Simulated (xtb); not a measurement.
xtb input (GFN2-xTB):

```bash
xtb mol.xyz --gfn 2 --ohess tight --chrg 0 --uhf 1
```
mol.xyz:
```
10

N     -0.01315640     0.24444489     1.77836624
C      0.03313510     0.24555724    -1.08254217
C     -0.00187799     1.31974974     1.06159465
C     -0.03883392    -0.90040178     1.08993280
C     -0.00678992    -0.97715281    -0.29619901
C      0.00609088     1.42370885    -0.30663679
H     -0.02512666     0.20363866    -2.15751223
H      0.00716857    -1.82725430     1.68413270
H      0.02032175    -1.95446664    -0.83823736
H      0.03535443     2.36678188    -0.82098433
```

Output:

```
-----------------------------------------------------------
     |                   =====================                   |
     |                           x T B                           |
     |                   =====================                   |
     |                         S. Grimme                         |
     |          Mulliken Center for Theoretical Chemistry        |
     |                    University of Bonn                     |
      -----------------------------------------------------------

   xtb is free software: you can redistribute it and/or modify it under
   the terms of the GNU Lesser General Public License as published by
   the Free Software Foundation, either version 3 of the License, or
   (at your option) any later version.

   xtb is distributed in the hope that it will be useful,
   but WITHOUT ANY WARRANTY; without even the implied warranty of
   MERCHANTABILITY or FITNESS FOR A PARTICULAR PURPOSE.  See the
   GNU Lesser General Public License for more details.

   Cite this work as:
   * C. Bannwarth, E. Caldeweyher, S. Ehlert, A. Hansen, P. Pracht,
     J. Seibert, S. Spicher, S. Grimme, WIREs Comput. Mol. Sci., 2020, 11,
     e01493. DOI: 10.1002/wcms.1493

   for GFN2-xTB:
   * C. Bannwarth, S. Ehlert and S. Grimme., J. Chem. Theory Comput., 2019,
     15, 1652-1671. DOI: 10.1021/acs.jctc.8b01176
   for GFN1-xTB:
   * S. Grimme, C. Bannwarth, P. Shushkov, J. Chem. Theory Comput., 2017,
     13, 1989-2009. DOI: 10.1021/acs.jctc.7b00118
   for GFN0-xTB:
   * P. Pracht, E. Caldeweyher, S. Ehlert, S. Grimme, ChemRxiv, 2019, preprint.
     DOI: 10.26434/chemrxiv.8326202.v1
   for GFN-FF:
   * S. Spicher and S. Grimme, Angew. Chem. Int. Ed., 2020, 59, 15665-15673.
     DOI: 10.1002/anie.202004239

   for ALPB and GBSA implicit solvation:
   * S. Ehlert, M. Stahn, S. Spicher, S. Grimme, J. Chem. Theory Comput.,
     2021, 17, 4250-4261. DOI: 10.1021/acs.jctc.1c00471

   for ddCOSMO and CPCM-X implicit solvation:
   * M. Stahn, S. Ehlert, S. Grimme, J. Phys. Chem. A,
     2023, XX, XXXX-XXXX. DOI: 10.1021/acs.jpca.3c04382

   for DFT-D4:
   * E. Caldeweyher, C. Bannwarth and S. Grimme, J. Chem. Phys., 2017,
     147, 034112. DOI: 10.1063/1.4993215
   * E. Caldeweyher, S. Ehlert, A. Hansen, H. Neugebauer, S. Spicher,
     C. Bannwarth and S. Grimme, J. Chem. Phys., 2019, 150, 154122.
     DOI: 10.1063/1.5090222
   * E. Caldeweyher, J.-M. Mewes, S. Ehlert and S. Grimme, Phys. Chem. Chem. Phys.
     2020, 22, 8499-8512. DOI: 10.1039/D0CP00502A

   for sTDA-xTB:
   * S. Grimme and C. Bannwarth, J. Chem. Phys., 2016, 145, 054103.
     DOI: 10.1063/1.4959605

   in the mass-spec context:
   * V. Asgeirsson, C. Bauer and S. Grimme, Chem. Sci., 2017, 8, 4879.
[...]
     #   Z          #   Z                                           value/Å
     1   7 N        3   6 C                                       1.2797174
     1   7 N        4   6 C                                       1.3263959
     2   6 C        5   6 C                                       1.3901075 (max)
     4   6 C        5   6 C                                       1.3844805
     2   6 C        6   6 C                                       1.3899495
     3   6 C        6   6 C                                       1.3797480
     2   6 C        7   1 H                                       1.0815917
     4   6 C        8   1 H                                       1.0812727
     5   6 C        9   1 H                                       1.0793321
     6   6 C       10   1 H                                       1.0778756 (min)

 * 3 distinct bonds (by element types)

   Z      Z             #   av. dist./Å        max./Å        min./Å
   1 H    6 C           4     1.0800180     1.0815917     1.0778756
   6 C    6 C           4     1.3860714     1.3901075     1.3797480
   6 C    7 N           2     1.3030567     1.3263959     1.2797174

           -------------------------------------------------
          |               Frequency Printout                |
           -------------------------------------------------
 projected vibrational frequencies (cm⁻¹)
eigval :       -0.00    -0.00    -0.00     0.00     0.00     0.00
eigval :      292.00   377.10   550.12   611.00   650.88   727.91
eigval :      874.45   896.43   901.75   912.13  1072.55  1100.43
eigval :     1118.14  1153.08  1215.58  1275.12  1379.67  1433.07
eigval :     1504.86  1626.29  3053.34  3058.91  3086.99  3097.74
 reduced masses (amu)
   1: 11.16   2: 11.56   3: 11.58   4: 10.80   5: 11.23   6: 11.13   7:  9.32   8: 10.29
   9: 12.31  10: 11.41  11: 11.33  12:  2.72  13:  3.64  14:  4.04  15: 11.76  16:  3.59
  17:  6.22  18:  8.56  19:  5.39  20:  1.39  21:  3.89  22: 10.65  23:  9.42  24:  9.78
  25: 11.37  26: 12.43  27:  1.80  28:  1.81  29:  1.87  30:  1.86
 IR intensities (km·mol⁻¹)
   1:  0.96   2:  1.77   3:  0.81   4:  0.23   5:  0.37   6:  0.97   7:  3.20   8:  0.06
   9: 13.56  10:  1.31  11:  5.34  12: 14.83  13:  0.04  14:  0.26  15: 34.19  16:  0.03
  17:  1.86  18:  8.44  19:  1.05  20:  0.26  21:  1.22  22:  4.74  23:  2.62  24: 12.07
  25: 29.30  26: 29.80  27: 16.31  28: 27.40  29: 34.84  30: 24.98
 Raman intensities (Ä⁴*amu⁻¹)
   1:  0.00   2:  0.00   3:  0.00   4:  0.00   5:  0.00   6:  0.00   7:  0.00   8:  0.00
   9:  0.00  10:  0.00  11:  0.00  12:  0.00  13:  0.00  14:  0.00  15:  0.00  16:  0.00
  17:  0.00  18:  0.00  19:  0.00  20:  0.00  21:  0.00  22:  0.00  23:  0.00  24:  0.00
  25:  0.00  26:  0.00  27:  0.00  28:  0.00  29:  0.00  30:  0.00
 output can be read by thermo (or use thermo option).
 writing <g98.out> molden fake output.
 recommended (thermochemical) frequency scaling factor: 1.0
           -------------------------------------------------
          |             Thermodynamic Functions             |
           -------------------------------------------------

cs  symmetry found (for desy threshold:  0.10E+00) used in thermo

          ...................................................
          :                      SETUP                      :
          :.................................................:
          :  # frequencies                          24      :
          :  # imaginary freq.                       0      :
Note: The following floating-point exceptions are signalling: IEEE_UNDERFLOW_FLAG IEEE_DENORMAL
normal termination of xtb
          :  linear?                             false      :
          :  only rotor calc.                    false      :
          :  symmetry                               cs      :
          :  rotational number                       1      :
          :  scaling factor                  1.0000000      :
          :  rotor cutoff                   50.0000000 cm⁻¹ :
          :  imag. cutoff                  -20.0000000 cm⁻¹ :
          :.................................................:

    mode    ω/cm⁻¹     T·S(HO)/kcal·mol⁻¹    T·S(FR)/kcal·mol⁻¹   T·S(vib)
   ------------------------------------------------------------------------
       1    292.00    -0.43599 ( 99.91%)    -0.53360 (  0.09%)    -0.43608
   ------------------------------------------------------------------------

   temp. (K)  partition function   enthalpy   heat capacity  entropy
                                   cal/mol     cal/K/mol   cal/K/mol   J/K/mol
 298.15  VIB   2.09                 1071.831     10.852      5.064
         ROT  0.777E+05              888.752      2.981     25.359
         INT  0.163E+06             1960.583     13.833     30.423
         TR   0.668E+27             1481.254      4.968     38.963
         TOT                        3441.8369    18.8011    69.3867   290.3138

       T/K    H(0)-H(T)+PV         H(T)/Eh          T*S/Eh         G(T)/Eh
   ------------------------------------------------------------------------
    298.15    0.548492E-02    0.783169E-01    0.329678E-01    0.453491E-01
   ------------------------------------------------------------------------

         :::::::::::::::::::::::::::::::::::::::::::::::::::::
         ::                  THERMODYNAMIC                  ::
         :::::::::::::::::::::::::::::::::::::::::::::::::::::
         :: total free energy         -15.505460493194 Eh   ::
         ::.................................................::
         :: total energy              -15.550809551693 Eh   ::
         :: zero point energy           0.072831981539 Eh   ::
         :: G(RRHO) w/o ZPVE           -0.027482923040 Eh   ::
         :: G(RRHO) contrib.            0.045349058499 Eh   ::
         :::::::::::::::::::::::::::::::::::::::::::::::::::::

optimized geometry written to: xtbopt.xyz

           -------------------------------------------------
          | TOTAL ENERGY              -15.550809551693 Eh   |
          | TOTAL ENTHALPY            -15.472492653872 Eh   |
          | TOTAL FREE ENERGY         -15.505460493194 Eh   |
          | GRADIENT NORM               0.000117382692 Eh/α |
          | HOMO-LUMO GAP               1.704004734313 eV   |
           -------------------------------------------------

------------------------------------------------------------------------
------------------------------------------------------------------------
 total:
 SCF:
 ANC optimizer:
 analytical hessian:
```
